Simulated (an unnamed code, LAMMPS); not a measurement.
How well does each level of theory give the electronic dielectric constant ε∞ of anatase TiO₂ (metastable phase)?

Reference value: 5.62 (measured, temperature not stated, no zero-point or thermal correction, mean; as tabulated in Gerosa et al. (2015), arXiv:1508.02174).

```json
[
 {"level (code)": "ionic model cherry1995 (shell model, LAMMPS)", "value": "2.28", "cell (Å³/atom)": "12.77", "difference (%)": "-59"},
 {"level (code)": "LDA (unnamed code)", "value": "6.67 ± 0.02", "cell (Å³/atom)": "11.02", "difference (%)": "+18.7"},
 {"level (code)": "PBE (unnamed code)", "value": "6.66 ± 0.02", "cell (Å³/atom)": "11.67", "difference (%)": "+18.5"},
 {"level (code)": "PBEsol (unnamed code)", "value": "6.66 ± 0.02", "cell (Å³/atom)": "11.31", "difference (%)": "+18.5"},
 {"level (code)": "r²SCAN (unnamed code)", "value": "6.01", "cell (Å³/atom)": "11.40", "difference (%)": "+6.9"}
]
```

Leaving aside ionic model cherry1995, which can be fitted to such values or carry a doubt: Closest of these to the reference: r²SCAN (+6.9 %). Farthest off: LDA (+18.7 %), PBE (+18.5 %), PBEsol (+18.5 %). Within 20 %: LDA, PBE, PBEsol, r²SCAN. All 4 levels lie above the reference.

The measured value isn't corrected to a static lattice, so vibrations enter the comparison. For crystals that are not cubic the mean over three axes is given.  A ± on a computed value is a rough bar: the spread of its extrapolation, a floor set from checks against published values, or a statistical error. Each level is taken at its own relaxed cell. Cutoffs differ between the levels. The unnamed code's density-functional and Hartree–Fock values are scalar-relativistic unless marked +SOC, with PAW data made under PBE.

Empirical potentials (ionic model cherry1995) are fitted to chosen data, which need not cover the solid at hand: agreement can be built in, and what lay outside the fit can be far off.

Differences are worked out from the printed values.

The unnamed code is a program for electronic structure.
